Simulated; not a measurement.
**Question.** TiPbO3 (cubic perovskite, Pm-3m) is relaxed with the unnamed program at the LDA level (PAW). What lattice parameters of the conventional cell result?

**Answer.** a = 3.885 Å.

**Question.** Is it a metal or does it have a gap at this level?

**Answer.** A gap of 1.52 eV.

Measured, for comparison: a (Å) 3.930 [0 K or low temperature; 0 K; as given in D. I. Bilc, R. Orlando, R. Shaltaf et al., Physical Review B (2008), arXiv:0805.0753] against 3.885. The calculation is for a static lattice.

This is a known high-temperature phase of the composition, computed here at zero pressure and temperature. Symmetry was held in the LDA relaxation. At this level the phase is dynamically unstable (imaginary phonons). The run is not spin-polarised. Scalar-relativistic: spin–orbit coupling is off unless named, which matters more the heavier the elements.

Potentials: the earlier of the program's two PAW sets. The files were generated under PBE; for other functionals the program regenerates the frozen cores, and for LDA and PBEsol the local potential too.
